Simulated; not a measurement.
**CO+ (doublet): PBE, BLYP, r2SCAN, B97M-V, PBE0, B3LYP, wB97M-V, B2PLYP over vertical gaps between states, def2-QZVPP**

Aim: run CO+ (doublet) with these functionals over vertical gaps between states, and hold them against the top wave-function level at the same points.

Program: an electronic-structure code, Gaussian basis. Level of theory: def2-QZVPP, all electrons in the functionals, frozen cores in the correlation of double hybrids and RPA. These are calculated values, not measurements.

To be run: PBE, BLYP, r2SCAN, B97M-V, PBE0, B3LYP, wB97M-V, B2PLYP, at charge 1, doublet; charge 1, quartet.

## Step 1: The system

The geometry is a PBE0/def2-TZVP stationary point (not a proven minimum).

2 atoms, charge 1, spin multiplicity 2.

Atoms are counted from 1 here; the program's logs count them from 0.

Bond lengths: O1–C2 1.106 Å.

Geometry (Å):

| atom | x (Å) | y (Å) | z (Å) |
| --- | --- | --- | --- |
| O1 | 0.0000 | 0.0000 | 0.0000 |
| C2 | 0.0000 | 0.0000 | 1.1062 |

No dispersion term is added; B97M-V, wB97M-V hold VV10 nonlocal correlation. B3LYP takes the VWN-RPA correlation.

The geometry shown and the zero of energy belong to the point charge 1, doublet. The yardstick, UCCSD(T), and other wave-function levels (R restricted, U unrestricted, valence and pair active spaces) come from earlier runs.

## Step 2: PBE, charge 1, doublet

in.yaml

```yaml
crystal:
  periodic: [false, false, false]
  atoms:
    - {symbol: O, position_ang: [0.000000, 0.000000, 0.000000]}
    - {symbol: C, position_ang: [0.000000, 0.000000, 1.106200]}
basis:
  gaussian: {orbitals: "def2-QZVPP.json"}
total_charge: 1
magnetization: {spin_polarized: true, initial_magnetization: 1}
hamiltonian: {xc: {name: PBE}}
output: {orbitals: {seedname: orbitals}}
```

Started as:

```sh
$ dft run in.yaml --threads 1 --pin off --events-out ev --progress --plain --max-ram 2393MiB
```

The program printed:

```text
Functional definition: PBE
  name "PBE"
  cite "Perdew, Burke & Ernzerhof, Phys. Rev. Lett. 77, 3865 (1996) doi:10.1103/PhysRevLett.77.3865"
  parent pbe
  parameter kappa = 0.804
  parameter beta = 0.06672455060314922
  exchange = pbe_x(kappa = kappa, mu = beta*pi^2/3)
  correlation = pbe_c(beta = beta)
345 factors; their error is unknown
mean field evaluation 1: about -3049.8529 eV, gradient 7.7e1 eV
mean field evaluation 2: about -2920.1859 eV, gradient 1.6e2 eV
mean field evaluation 4: about -3067.3995 eV, gradient 7.6e0 eV
mean field evaluation 8: about -3067.5873 eV, gradient 7.7e-2 eV
mean field evaluation 16: about -3067.5847 eV, gradient 4.4e-5 eV
mean field -3067.58472202 eV, -112.7316592508 hartree, gradient 4.4e-5 eV, S^2 0.763049; 0 other end points of the search recorded, 0 dependent functions left out
reference -3067.58474346 eV, -112.7316600384 hartree; 7, 6 occupied and 107, 108 virtual orbitals, 345 factors
Total energy: -3067.58474346 eV, -112.7316600384 hartree
```

Wall time 2.1 s (1 thread of Arm Neoverse N1, shared host).

From the report: ⟨S²⟩ of the determinant 0.763 (pure doublet: 0.75).

## Step 3: PBE, charge 1, quartet

Changes to in.yaml since step 2:

```diff
@@ -8,3 +8,3 @@
 total_charge: 1
-magnetization: {spin_polarized: true, initial_magnetization: 1}
+magnetization: {spin_polarized: true, initial_magnetization: 3}
 hamiltonian: {xc: {name: PBE}}
```

The command is unchanged.

The program printed:

```text
Functional definition: PBE
  name "PBE"
  cite "Perdew, Burke & Ernzerhof, Phys. Rev. Lett. 77, 3865 (1996) doi:10.1103/PhysRevLett.77.3865"
  parent pbe
  parameter kappa = 0.804
  parameter beta = 0.06672455060314922
  exchange = pbe_x(kappa = kappa, mu = beta*pi^2/3)
  correlation = pbe_c(beta = beta)
345 factors; their error is unknown
mean field evaluation 1: about -3051.8472 eV, gradient 4.9e1 eV
mean field evaluation 2: about -3017.5582 eV, gradient 9.7e1 eV
mean field evaluation 4: about -3057.5730 eV, gradient 1.7e1 eV
mean field evaluation 8: about -3059.2944 eV, gradient 5.4e0 eV
mean field evaluation 16: about -3059.6302 eV, gradient 7.2e-3 eV
mean field evaluation 32: about -3056.0108 eV, gradient 1.8e1 eV
mean field evaluation 64: about -3059.6403 eV, gradient 8.4e-4 eV
mean field evaluation 96: about -3059.3267 eV, gradient 1.1e1 eV
mean field -3059.63020274 eV, -112.4393360588 hartree, gradient 1.0e-5 eV, S^2 3.756097; 8 other end points of the search recorded, 0 dependent functions left out
reference -3059.63023257 eV, -112.4393371549 hartree; 8, 5 occupied and 106, 109 virtual orbitals, 345 factors
Total energy: -3059.63023257 eV, -112.4393371549 hartree
```

It took 11 s on 1 thread of Arm Neoverse N1, shared host.

From the report: ⟨S²⟩ of the determinant 3.756 (pure quartet: 3.75).

From charge 1, doublet: +7.955 eV.

## Step 4: BLYP, charge 1, doublet

Changes to in.yaml since step 3:

```diff
@@ -8,4 +8,3 @@
 total_charge: 1
-magnetization: {spin_polarized: true, initial_magnetization: 3}
-hamiltonian: {xc: {name: PBE}}
-output: {orbitals: {seedname: orbitals}}
+magnetization: {spin_polarized: true, initial_magnetization: 1}
+hamiltonian: {xc: {name: BLYP}}
```

The command is unchanged.

The program printed:

```text
Functional definition: BLYP
  name "BLYP"
  cite "Becke, Phys. Rev. A 38, 3098 (1988) doi:10.1103/PhysRevA.38.3098"
  cite "Lee, Yang & Parr, Phys. Rev. B 37, 785 (1988) doi:10.1103/PhysRevB.37.785"
  parameter beta = 0.0042
  parameter a = 0.04918
  parameter b = 0.132
  parameter c = 0.2533
  parameter d = 0.349
  exchange = b88_x(beta = beta)
  correlation = lyp_c(a = a, b = b, c = c, d = d)
345 factors; their error is unknown
mean field evaluation 1: about -3051.8130 eV, gradient 7.9e1 eV
mean field evaluation 2: about -2918.5595 eV, gradient 1.7e2 eV
mean field evaluation 4: about -3070.4729 eV, gradient 8.1e0 eV
mean field evaluation 8: about -3070.6921 eV, gradient 7.1e-2 eV
mean field evaluation 16: about -3070.6896 eV, gradient 5.0e-5 eV
mean field -3070.68956116 eV, -112.8457599845 hartree, gradient 5.0e-5 eV, S^2 0.759329; 0 other end points of the search recorded, 0 dependent functions left out
reference -3070.68974475 eV, -112.8457667313 hartree; 7, 6 occupied and 107, 108 virtual orbitals, 345 factors
Total energy: -3070.68974475 eV, -112.8457667313 hartree
```

Wall time 2.5 s (1 thread of Arm Neoverse N1, shared host).

From the report: ⟨S²⟩ of the determinant 0.759 (pure doublet: 0.75).

## Step 5: BLYP, charge 1, quartet

Changes to in.yaml since step 4:

```diff
@@ -8,3 +8,3 @@
 total_charge: 1
-magnetization: {spin_polarized: true, initial_magnetization: 1}
+magnetization: {spin_polarized: true, initial_magnetization: 3}
 hamiltonian: {xc: {name: BLYP}}
```

Launched as before.

The program printed, cut to the lines that bear on the results:

```text
Functional definition: BLYP
  name "BLYP"
  cite "Becke, Phys. Rev. A 38, 3098 (1988) doi:10.1103/PhysRevA.38.3098"
  cite "Lee, Yang & Parr, Phys. Rev. B 37, 785 (1988) doi:10.1103/PhysRevB.37.785"
[...]
345 factors; their error is unknown
[...]
mean field -3062.63871144 eV, -112.5498967142 hartree, gradient 7.6e-6 eV, S^2 3.753617; 8 other end points of the search recorded, 0 dependent functions left out
reference -3062.63891814 eV, -112.5499043104 hartree; 8, 5 occupied and 106, 109 virtual orbitals, 345 factors
Total energy: -3062.63891814 eV, -112.5499043104 hartree
```

Wall time 11 s (1 thread of Arm Neoverse N1, shared host).

From the report: ⟨S²⟩ of the determinant 3.754 (pure quartet: 3.75).

From charge 1, doublet: +8.051 eV.

## Step 6: r2SCAN, charge 1, doublet

Changes to in.yaml since step 5:

```diff
@@ -8,3 +8,3 @@
 total_charge: 1
-magnetization: {spin_polarized: true, initial_magnetization: 3}
-hamiltonian: {xc: {name: BLYP}}
+magnetization: {spin_polarized: true, initial_magnetization: 1}
+hamiltonian: {xc: {name: r2SCAN}}
```

Same command.

The program printed:

```text
Functional definition: r2SCAN
  name "r2SCAN"
  cite "Furness, Kaplan, Ning, Perdew & Sun, J. Phys. Chem. Lett. 11, 8208 (2020) doi:10.1021/acs.jpclett.0c02405"
  cite "Furness, Kaplan, Ning, Perdew & Sun, J. Phys. Chem. Lett. 11, 9248 (2020) doi:10.1021/acs.jpclett.0c03077"
  parent r2scan
  parameter k0 = 0.174
  parameter k1 = 0.065
  parameter a1 = 4.9479
  exchange = r2scan_x(k0 = k0, k1 = k1, a1 = a1)
  correlation = r2scan_c
345 factors; their error is unknown
mean field evaluation 1: about -3053.6506 eV, gradient 7.1e1 eV
mean field evaluation 2: about -2941.5180 eV, gradient 1.6e2 eV
mean field evaluation 4: about -3069.2574 eV, gradient 5.2e0 eV
mean field evaluation 8: about -3069.3502 eV, gradient 6.1e-2 eV
mean field evaluation 16: about -3069.3499 eV, gradient 5.3e-5 eV
mean field -3069.34989893 eV, -112.7965283055 hartree, gradient 5.3e-5 eV, S^2 0.777881; 0 other end points of the search recorded, 0 dependent functions left out
reference -3069.34990518 eV, -112.7965285354 hartree; 7, 6 occupied and 107, 108 virtual orbitals, 345 factors
Total energy: -3069.34990518 eV, -112.7965285354 hartree
```

Run time: 4 s. Hardware: 1 thread of Arm Neoverse N1, shared host.

From the report: ⟨S²⟩ of the determinant 0.778 (pure doublet: 0.75).

## Step 7: r2SCAN, charge 1, quartet

Changes to in.yaml since step 6:

```diff
@@ -8,3 +8,3 @@
 total_charge: 1
-magnetization: {spin_polarized: true, initial_magnetization: 1}
+magnetization: {spin_polarized: true, initial_magnetization: 3}
 hamiltonian: {xc: {name: r2SCAN}}
```

Same command.

The program printed:

```text
Functional definition: r2SCAN
  name "r2SCAN"
  cite "Furness, Kaplan, Ning, Perdew & Sun, J. Phys. Chem. Lett. 11, 8208 (2020) doi:10.1021/acs.jpclett.0c02405"
  cite "Furness, Kaplan, Ning, Perdew & Sun, J. Phys. Chem. Lett. 11, 9248 (2020) doi:10.1021/acs.jpclett.0c03077"
  parent r2scan
  parameter k0 = 0.174
  parameter k1 = 0.065
  parameter a1 = 4.9479
  exchange = r2scan_x(k0 = k0, k1 = k1, a1 = a1)
  correlation = r2scan_c
345 factors; their error is unknown
mean field evaluation 1: about -3055.2575 eV, gradient 4.5e1 eV
mean field evaluation 2: about -3040.3430 eV, gradient 7.4e1 eV
mean field evaluation 4: about -3061.8626 eV, gradient 3.2e0 eV
mean field evaluation 8: about -3061.9007 eV, gradient 4.2e-2 eV
mean field evaluation 16: about -3061.8949 eV, gradient 4.0e-5 eV
mean field evaluation 32: about -3060.9103 eV, gradient 1.6e-5 eV
mean field -3061.89485501 eV, -112.5225604948 hartree, gradient 4.0e-5 eV, S^2 3.759441; 3 other end points of the search recorded, 0 dependent functions left out
reference -3061.89486406 eV, -112.5225608272 hartree; 8, 5 occupied and 106, 109 virtual orbitals, 345 factors
Total energy: -3061.89486406 eV, -112.5225608272 hartree
```

Wall time 9 s (1 thread of Arm Neoverse N1, shared host).

From the report: ⟨S²⟩ of the determinant 3.759 (pure quartet: 3.75).

From charge 1, doublet: +7.455 eV.

## Step 8: B97M-V, charge 1, doublet

Changes to in.yaml since step 7:

```diff
@@ -8,3 +8,3 @@
 total_charge: 1
-magnetization: {spin_polarized: true, initial_magnetization: 3}
-hamiltonian: {xc: {name: r2SCAN}}
+magnetization: {spin_polarized: true, initial_magnetization: 1}
+hamiltonian: {xc: {name: B97M-V}}
```

The command is unchanged.

The program printed, cut to the lines that bear on the results:

```text
Functional definition: B97M-V
  name "B97M-V"
  cite "Mardirossian & Head-Gordon, J. Chem. Phys. 142, 074111 (2015) doi:10.1063/1.4907719"
  cite "Becke, J. Chem. Phys. 107, 8554 (1997) doi:10.1063/1.475007"
  cite "Vydrov & Van Voorhis, J. Chem. Phys. 133, 244103 (2010) doi:10.1063/1.3521275"
  # Of w^i u^j: cxij and so on, Table III.
[...]
  gx(w, u) = cx00 + cx01*u + cx02*u^2 + (cx10 + cx11*u)*w
  gss(w, u) = css00 + css02*u^2 + css10*w + (css32*w^3 + css42*w^4)*u^2
  gos(w, u) = cos00 + cos01*u + cos03*u^3 + cos10*w + cos32*w^3*u^2
[...]
      + integral(e_c_pw_mod_opposite_spin*gos(b97_w_opposite, b97_u_opposite)) + vv10(b, c)
345 factors; their error is unknown
[...]
mean field -3070.20722298 eV, -112.8280343832 hartree, gradient 4.4e-6 eV, S^2 0.773167; 0 other end points of the search recorded, 0 dependent functions left out
reference -3070.20725243 eV, -112.8280354658 hartree; 7, 6 occupied and 107, 108 virtual orbitals, 345 factors
Total energy: -3070.20725243 eV, -112.8280354658 hartree
```

Run time: 6 s. Hardware: 1 thread of Arm Neoverse N1, shared host.

From the report: ⟨S²⟩ of the determinant 0.773 (pure doublet: 0.75).

## Step 9: B97M-V, charge 1, quartet

Changes to in.yaml since step 8:

```diff
@@ -8,3 +8,3 @@
 total_charge: 1
-magnetization: {spin_polarized: true, initial_magnetization: 1}
+magnetization: {spin_polarized: true, initial_magnetization: 3}
 hamiltonian: {xc: {name: B97M-V}}
```

The command is unchanged.

The program printed, cut to the lines that bear on the results:

```text
Functional definition: B97M-V
  name "B97M-V"
  cite "Mardirossian & Head-Gordon, J. Chem. Phys. 142, 074111 (2015) doi:10.1063/1.4907719"
  cite "Becke, J. Chem. Phys. 107, 8554 (1997) doi:10.1063/1.475007"
  cite "Vydrov & Van Voorhis, J. Chem. Phys. 133, 244103 (2010) doi:10.1063/1.3521275"
  # Of w^i u^j: cxij and so on, Table III.
[...]
  gx(w, u) = cx00 + cx01*u + cx02*u^2 + (cx10 + cx11*u)*w
  gss(w, u) = css00 + css02*u^2 + css10*w + (css32*w^3 + css42*w^4)*u^2
  gos(w, u) = cos00 + cos01*u + cos03*u^3 + cos10*w + cos32*w^3*u^2
[...]
      + integral(e_c_pw_mod_opposite_spin*gos(b97_w_opposite, b97_u_opposite)) + vv10(b, c)
345 factors; their error is unknown
[...]
mean field -3062.47058123 eV, -112.5437180431 hartree, gradient 4.9e-5 eV, S^2 3.759094; 3 other end points of the search recorded, 0 dependent functions left out
reference -3062.47062352 eV, -112.5437195972 hartree; 8, 5 occupied and 106, 109 virtual orbitals, 345 factors
Total energy: -3062.47062352 eV, -112.5437195972 hartree
```

Run time: 13 s. Hardware: 1 thread of Arm Neoverse N1, shared host.

From the report: ⟨S²⟩ of the determinant 3.759 (pure quartet: 3.75).

From charge 1, doublet: +7.737 eV.

(Continued in part 2 of 2.)
